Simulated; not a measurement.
In the unnamed program at the r²SCAN+D4 level (PAW), Ni in the fcc (Cu type) structure (Fm-3m) relaxes to a = 3.468 Å. Ni has 12 nearest neighbours from 2.45 Å (cuboctahedral).

Electronic character: metallic (no gap). The magnetic state found is ferromagnetic.

An equation-of-state fit gives a bulk modulus of 223 GPa. The relaxed-ion elastic constants in GPa are C11 = 318, C12 = 179, C44 = 151. The elastic constants imply a Debye temperature near 523 K.

Measured, for comparison: a (Å) 3.508 [static lattice; 0 K; as given in Daniel Mejia-Rodriguez, S. B. Trickey, Physical review. B. (2018), arXiv:1807.09216] against 3.468; B₀ (GPa) 192 [static lattice; 0 K; as given in Daniel Mejia-Rodriguez, S. B. Trickey, Physical review. B. (2018), arXiv:1807.09216] against 223; C11 (GPa) 261 [0 K or low temperature; 0 K; as given in Changle Li, Song Lu, Levente Vitos, Scripta Materialia (2021), arXiv:2102.01972] against 318. The calculation is for a static lattice.

The r²SCAN+D4 relaxation kept the symmetry of its start. Magnetic state: ferromagnetic, chosen from 3 collinear starts compared on coarse meshes (ties went to the first, and starts can fall back to one state), not a proven ground state. Textbook magnetic order: ferromagnetic. Other orbital occupations within this spin state were not tried. For itinerant 3d metals, meta-GGAs of the SCAN family and hybrids are commonly reported to give too large moments. The pairwise dispersion correction was not fitted to metals. As this level gives no gap, shear constants depend on the k-mesh and smearing (Fermi–Dirac, 0.1 eV here).

Potentials: the later of the program's two PAW sets.
